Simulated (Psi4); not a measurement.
H₂O, charge -1, doublet, at the geometry of the source list (a state made from the parent by changing its charge; the spin is typed, not shown lowest) (a gas-phase anion, which may not be bound at this level); BLYP/6-31G* run with Psi4.

The Psi4 input:
```
memory 2 GB

molecule {
-1 2
  O     0.00700000    0.37900000   -0.00000000
  H    -0.77590000   -0.17530000   -0.00000000
  H     0.76890000   -0.20370000    0.00000000
}

set basis 6-31g*
set reference uks
set dft_radial_points 99

energy('blyp')
print_variables()
```

**Question.** What does Psi4 print? Leave out banner, timings and long lists.

**Answer.** 
```
   => Loading Basis Set <=

    Name: 6-31G*
    Role: ORBITAL
    Keyword: BASIS

         ---------------------------------------------------------
                                   SCF
               by Justin Turney, Rob Parrish, Andy Simmonett
                          and Daniel G. A. Smith
                              UKS Reference
         ---------------------------------------------------------

  ==> Geometry <==

    Molecular point group: cs
    Full point group: Cs

    Geometry (in Angstrom), charge = -1, multiplicity = 2:

       Center              X                  Y                   Z               Mass
    ------------   -----------------  -----------------  -----------------  -----------------
         O            0.001175106170     0.063623605464     0.000000000000    15.994914619570
         H           -0.781724893830    -0.490676394536     0.000000000000     1.007825032230
         H            0.763075106170    -0.519076394536     0.000000000000     1.007825032230

  Running in cs symmetry.

  Rotational constants: A =     29.12847  B =     14.01361  C =      9.46165 [cm^-1]
  Rotational constants: A = 873249.62747  B = 420117.49857  C = 283652.98741 [MHz]
  Nuclear repulsion =    9.169274089722229

  Charge       = -1
  Multiplicity = 2
  Electrons    = 11
  Nalpha       = 6
  Nbeta        = 5

  ==> Algorithm <==

  SCF Algorithm Type is DF.
  DIIS enabled.
  MOM disabled.
  Fractional occupation disabled.
  Guess Type is SAD.
  Energy threshold   = 1.00e-06
  Density threshold  = 1.00e-06
  Integral threshold = 1.00e-12

  ==> Primary Basis <==

  Basis Set: 6-31G*
    Blend: 6-31G*
    Number of shells: 10
    Number of basis functions: 19
    Number of Cartesian functions: 19
    Spherical Harmonics?: false
    Max angular momentum: 2

  ==> DFT Potential <==

   => LibXC <=

    Version 7.1.2
    S. Lehtola, C. Steigemann, M. J. T. Oliveira, and M. A. L. Marques,  SoftwareX 7, 1–5 (2018) (10.1016/j.softx.2017.11.002)

   => Composite Functional: BLYP <=

    BLYP GGA Exchange-Correlation Functional

    P.J. Stephens et. al., J. Phys. Chem., 98, 11623-11627, 1994
    B. Miehlich et. al., Chem. Phys. Lett., 157(3), 200-206 1989

    Deriv               =              1
    GGA                 =           TRUE
    Meta                =          FALSE

    Exchange Hybrid     =          FALSE
    MP2 Hybrid          =          FALSE

   => Exchange Functionals <=

    1.0000     XC_GGA_X_B88

   => Correlation Functionals <=

    1.0000     XC_GGA_C_LYP

   => LibXC Density Thresholds  <==

    XC_GGA_C_LYP:  1.00E-14
    XC_GGA_X_B88:  1.00E-15

   => Molecular Quadrature <=

    Radial Scheme          =       TREUTLER
    Pruning Scheme         =           NONE
    Nuclear Scheme         =       TREUTLER

    Blocking Scheme        =         OCTREE
    BS radius alpha        =              1
    Pruning alpha          =              1
    Radial Points          =             99
    Spherical Points       =            302
    Total Points           =          86674
    Total Blocks           =            705
    Max Points             =            255
    Max Functions          =             19
    Weights Tolerance      =       1.00E-15

   => Loading Basis Set <=

    Name: (6-31G* AUX)
    Role: JKFIT
    Keyword: DF_BASIS_SCF

  ==> Integral Setup <==

  SCF_SUBTYPE=INCORE selected. In-core MEM_DF algorithm will be used.
  Using in-core AOs.

  ==> MemDFJK: Density-Fitted J/K Matrices <==

    J tasked:                   Yes
    K tasked:                    No
    wK tasked:                   No
    Algorithm:                 Core
    Schwarz Cutoff:           1E-12
    Mask sparsity (%):       0.0000
    Fitting Condition:        1E-10

   => Auxiliary Basis Set <=

  Basis Set: (6-31G* AUX)
    Blend: CC-PVDZ-JKFIT
    Number of shells: 42
    Number of basis functions: 131
    Number of Cartesian functions: 131
    Spherical Harmonics?: false
    Max angular momentum: 3

[...]
    Using symmetric orthogonalization.

  ==> Pre-Iterations <==

  SCF Guess: Superposition of Atomic Densities via on-the-fly atomic UHF (no occupation information).

   -------------------------
    Irrep   Nso     Nmo
   -------------------------
     A'        15      15
     A"         4       4
   -------------------------
    Total      19      19
   -------------------------

  ==> Iterations <==

                           Total Energy        Delta E     RMS |[F,P]|

   @DF-UKS iter SAD:   -76.14222695688377   -7.61422e+01   0.00000e+00
   @DF-UKS iter   1:   -75.95357041407024    1.88657e-01   5.41903e-02 ADIIS/DIIS
   @DF-UKS iter   2:   -75.40636412951859    5.47206e-01   9.13765e-02 ADIIS/DIIS
   @DF-UKS iter   3:   -76.18901408137826   -7.82650e-01   1.85288e-02 ADIIS/DIIS
   @DF-UKS iter   4:   -76.21685317756479   -2.78391e-02   2.59726e-03 ADIIS/DIIS
   @DF-UKS iter   5:   -76.21740192669041   -5.48749e-04   1.62135e-04 ADIIS/DIIS
   @DF-UKS iter   6:   -76.21740428369159   -2.35700e-06   1.59660e-05 DIIS
   @DF-UKS iter   7:   -76.21740431949661   -3.58050e-08   3.30239e-06 DIIS
   @DF-UKS iter   8:   -76.21740432078917   -1.29256e-09   1.14884e-06 DIIS
   @DF-UKS iter   9:   -76.21740432100167   -2.12495e-10   5.51565e-07 DIIS
  Energy and wave function converged.

  ==> Post-Iterations <==

   Electrons on quadrature grid:
      Nalpha   =    6.0000000666 ; deviation = 6.658e-08
      Nbeta    =    5.0000000206 ; deviation = 2.056e-08
      Ntotal   =   11.0000000871 ; deviation = 8.713e-08

   @Spin Contamination Metric:   9.165961772E-04
   @S^2 Expected:                7.500000000E-01
   @S^2 Observed:                7.509165962E-01
   @S   Expected:                5.000000000E-01
   @S   Observed:                5.000000000E-01

    Orbital Energies [Eh]
    ---------------------

    Alpha Occupied:

[...]
    Alpha Virtual:

[...]
      15Ap     3.785701

    Beta Occupied:

[...]
    Beta Virtual:

[...]
    Final Occupation by Irrep:
             Ap   App
    DOCC [     4,    1 ]
    SOCC [     1,    0 ]
    NA   [     5,    1 ]
    NB   [     4,    1 ]

  @DF-UKS Final Energy:   -76.21740432100167

   => Energetics <=

    Nuclear Repulsion Energy =              9.1692740897222293
    One-Electron Energy =                -126.2451291721015565
    Two-Electron Energy =                  50.4500675262783034
    DFT Exchange-Correlation Energy =      -9.5916167649006514
    Empirical Dispersion Energy =           0.0000000000000000
    VV10 Nonlocal Energy =                  0.0000000000000000
    Total Energy =                        -76.2174043210016663

  UHF NO Occupations:
  HONO-2 :    3 Ap 1.9999232
  HONO-1 :    4 Ap 1.9996346
  HONO-0 :    5 Ap 1.0000000
  LUNO+0 :    6 Ap 0.0003654
  LUNO+1 :    7 Ap 0.0000768
  LUNO+2 :    2App 0.0000136
  LUNO+3 :    8 Ap 0.0000025

Computation Completed

Properties will be evaluated at   0.000000,   0.000000,   0.000000 [a0]

Properties computed using the SCF density matrix

 Multipole Moments:

 ------------------------------------------------------------------------------------
     Multipole            Electronic (a.u.)      Nuclear  (a.u.)        Total (a.u.)
 ------------------------------------------------------------------------------------

 L = 1.  Multiply by 2.5417464519 to convert [e a0] to [Debye]
 Dipole X            :          0.0250984           -0.0174780            0.0076204
 Dipole Y            :          1.3505290           -0.9463067            0.4042223
 Dipole Z            :          0.0000000            0.0000000            0.0000000
 Magnitude           :                                                    0.4042941

 ------------------------------------------------------------------------------------

  Variable Map:
  ----------------------------------------------------------------------------
[...]
  Array Variable Map:
  ----------------------------------------------------------------------------
[...]
[...]
```
